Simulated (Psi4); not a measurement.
# A workflow on N2 (SMILES N#N)

Aim: a geometry optimisation (wB97X-D/6-31G*), then vibrational wavenumbers of N2. Input form: an ASE script.

The calculation is run with Psi4 1.11.

**The experiment to reproduce.**

Huber and Herzberg, Constants of Diatomic Molecules quotes, for the gas: bond length 1.09769 Å.

The runs below are set against these values where they give the same quantity.

### Step 1. The molecule

The species is N2 (2 atoms), meant as a singlet with charge 0. As SMILES, `N#N`. All atoms were displaced at random from a relaxed shape. The run starts from this shape.

Bond lengths: N1–N2 1.001 Å.

### Step 2. A structure relaxation at wB97X-D/6-31G(d) (density fitting, Cartesian functions) (run 1)

File n2.sdf:

```

     RDKit          3D

  2  1  0  0  0  0  0  0  0  0999 V2000
    0.4734   -0.1026    0.1410 N   0  0  0  0  0  0  0  0  0  0  0  0
   -0.4199    0.0936   -0.2664 N   0  0  0  0  0  0  0  0  0  0  0  0
  2  1  3  0
M  END
$$$$
```

File run_ase.py:

```python
import numpy as np
from ase.calculators.psi4 import Psi4
from ase.io import read
from ase.optimize import BFGS

mol = read('n2.sdf')
calc = Psi4(atoms=mol, method='wb97x-d', basis='6-31G*', memory='1600MB', num_threads=1, charge=0, multiplicity=1, label='calc')
mol.calc = calc

opt = BFGS(mol)
done = opt.run(fmax=0.01, steps=40)
print('converged:', done)
for s, p in zip(mol.symbols, mol.positions):
    print(f'{s:2s} {p[0]:12.6f} {p[1]:12.6f} {p[2]:12.6f}')
```

The run is started by

```console
$ python run_ase.py
```

calc.dat:

```text
[...]
  Running in c1 symmetry.
[...]
  Nuclear repulsion =   23.536753722091703
[...]
  Multiplicity = 1
[...]
  Nalpha       = 7
  Nbeta        = 7
[...]
    Number of basis functions: 30
[...]
   @DF-RKS iter   1:  -109.47289390687607   -6.67150e-01   5.25766e-03 DIIS/ADIIS
[...]
   @DF-RKS iter   8:  -109.48501485574695   -1.42109e-14   5.24520e-10 DIIS
[...]
    Orbital Energies [Eh]
    ---------------------
    Doubly Occupied:
       1A    -14.564042     2A    -14.562275     3A     -1.226975
       4A     -0.645534     5A     -0.550218     6A     -0.550218
       7A     -0.516066
[...]
  @DF-RKS Final Energy:  -109.48501485574695
   => Energetics <=
    Nuclear Repulsion Energy =             23.5367537220917029
    One-Electron Energy =                -194.2936147496600938
    Two-Electron Energy =                  70.8151508251158219
    DFT Exchange-Correlation Energy =      -9.5433040365180251
    Empirical Dispersion Energy =          -0.0000006167763606
    VV10 Nonlocal Energy =                  0.0000000000000000
    Total Energy =                       -109.4850148557469538
[...]
 Multipole Moments:
 ------------------------------------------------------------------------------------
     Multipole            Electronic (a.u.)      Nuclear  (a.u.)        Total (a.u.)
 ------------------------------------------------------------------------------------
 L = 1.  Multiply by 2.5417464519 to convert [e a0] to [Debye]
 Dipole X            :          0.0000000            0.0000000            0.0000000
 Dipole Y            :         -0.0000000           -0.0000000           -0.0000000
 Dipole Z            :          0.0000000            0.0000000            0.0000000
 Magnitude           :                                                    0.0000000
[...]
  -Total Gradient:
     Atom            X                  Y                   Z
    ------   -----------------  -----------------  -----------------
       1       -0.000022286602     0.000004894951    -0.000010164125
       2        0.000022286603    -0.000004894951     0.000010164125
[...]
```

The script printed:

```text
Step     Time          Energy          fmax
BFGS:    0 hh:mm:ss    -2978.200908       23.236088
BFGS:    1 hh:mm:ss    -2975.468683       17.782363
BFGS:    2 hh:mm:ss    -2978.279468       13.094233
BFGS:    3 hh:mm:ss    -2967.131425      121.482804
BFGS:    4 hh:mm:ss    -2978.738763       10.344873
BFGS:    5 hh:mm:ss    -2978.995881        7.702450
BFGS:    6 hh:mm:ss    -2979.190765        4.154982
BFGS:    7 hh:mm:ss    -2979.236874        0.828512
BFGS:    8 hh:mm:ss    -2979.238994        0.068212
BFGS:    9 hh:mm:ss    -2979.239003        0.001284
converged: True
N      0.518207    -0.112441     0.161435
N     -0.464707     0.103441    -0.286835
```

Wall time 16 s (1 thread of Intel Xeon Platinum 8259CL at 2.50GHz (Skylake/Cascade Lake), shared host); peak memory 0.3 GiB.

Step by step:

| step | energy from the first frame kept (eV) | largest force (eV/Å) |
| --- | --- | --- |
| 0 | 0.0000 | 23.2361 |
| 1 | 2.7322 | 17.7824 |
| 2 | -0.0786 | 13.0942 |
| 3 | 11.0695 | 121.4828 |
| 4 | -0.5379 | 10.3449 |
| 5 | -0.7950 | 7.7024 |
| 6 | -0.9899 | 4.1550 |
| 7 | -1.0360 | 0.8285 |
| 8 | -1.0381 | 0.0682 |
| 9 | -1.0381 | 0.0013 |

After the run. Bond lengths: N1–N2 1.102 Å.

### Step 3. The harmonic vibrations at wB97X-D/6-31G(d) (density fitting, Cartesian functions) (run 2)

File n2.xyz:

```xyz
2
N2
N      0.518207    -0.112441     0.161435
N     -0.464707     0.103441    -0.286835
```

File n2_ase.py:

```python
import numpy as np
from ase.calculators.psi4 import Psi4
from ase.io import read
from ase.vibrations import Vibrations

mol = read('n2.xyz')
calc = Psi4(atoms=mol, method='wb97x-d', basis='6-31G*', memory='1600MB', num_threads=1, charge=0, multiplicity=1, label='psi4-calc', reference='rks')
mol.calc = calc

vib = Vibrations(mol, delta=0.005)
vib.run()
vib.summary()
```

The run is started by

```console
$ python n2_ase.py
```

psi4-calc.dat:

```text
[...]
  Running in c1 symmetry.
[...]
  Nuclear repulsion =   23.580106482372042
[...]
  Multiplicity = 1
[...]
  Nalpha       = 7
  Nbeta        = 7
[...]
    Number of basis functions: 30
[...]
   @DF-RKS iter   1:  -109.47276197183224   -6.62678e-01   5.28616e-03 DIIS/ADIIS
[...]
   @DF-RKS iter   8:  -109.48500167147847   -1.42109e-13   5.63483e-10 DIIS
[...]
    Orbital Energies [Eh]
    ---------------------
    Doubly Occupied:
       1A    -14.563535     2A    -14.561739     3A     -1.228175
       4A     -0.644962     5A     -0.550874     6A     -0.550874
       7A     -0.516149
[...]
  @DF-RKS Final Energy:  -109.48500167147847
   => Energetics <=
    Nuclear Repulsion Energy =             23.5801064823720417
    One-Electron Energy =                -194.3770262023478494
    Two-Electron Energy =                  70.8571911224349691
    DFT Exchange-Correlation Energy =      -9.5452724639338147
    Empirical Dispersion Energy =          -0.0000006100038125
    VV10 Nonlocal Energy =                  0.0000000000000000
    Total Energy =                       -109.4850016714784715
[...]
 Multipole Moments:
 ------------------------------------------------------------------------------------
     Multipole            Electronic (a.u.)      Nuclear  (a.u.)        Total (a.u.)
 ------------------------------------------------------------------------------------
 L = 1.  Multiply by 2.5417464519 to convert [e a0] to [Debye]
 Dipole X            :          0.0000000            0.0000000            0.0000000
 Dipole Y            :         -0.0000000            0.0000000           -0.0000000
 Dipole Z            :          0.0000000            0.0000000            0.0000000
 Magnitude           :                                                    0.0000000
[...]
  -Total Gradient:
     Atom            X                  Y                   Z
    ------   -----------------  -----------------  -----------------
       1       -0.005740119253     0.001260729284    -0.002588652431
       2        0.005740119252    -0.001260729284     0.002588652431
[...]
```

On the terminal:

```text
---------------------
  #    meV     cm^-1
---------------------
  0    1.7i     13.5i
  1    0.6i      4.5i
  2    0.0       0.0
  3    0.0       0.0
  4    0.0       0.0
  5  310.2    2502.2
---------------------
Zero-point energy: 0.155 eV
```

Run time: 21 s. Hardware: 1 thread of Intel Xeon Platinum 8259CL at 2.50GHz (Skylake/Cascade Lake), shared host; peak memory 0.34 GiB.

### Step 4. What came out

| quantity | value |
| --- | --- |
| run 1, wB97X-D/6-31G*: total energy at the end | -109.48501 Eh |
| run 1, wB97X-D/6-31G*: dipole moment | 0.00 D |
| run 1, wB97X-D/6-31G*: HOMO energy | -14.04 eV |
| run 1, wB97X-D/6-31G*: LUMO energy | 1.63 eV |
| run 1, wB97X-D/6-31G*: HOMO–LUMO gap | 15.67 eV |
| run 1, wB97X-D/6-31G*: bond length | 1.102 Å |
| run 1, wB97X-D/6-31G*: dispersion energy | 0.00 kJ/mol |

**Reading.** The optimisation (run 1, wB97X-D/6-31G*) took 9 steps and changed the energy by -1.038 eV. Experiment gives 1.098 Å for the bond length (Huber and Herzberg, Constants of Diatomic Molecules), so the computed value is 0.004 Å (0.4 %) too high.
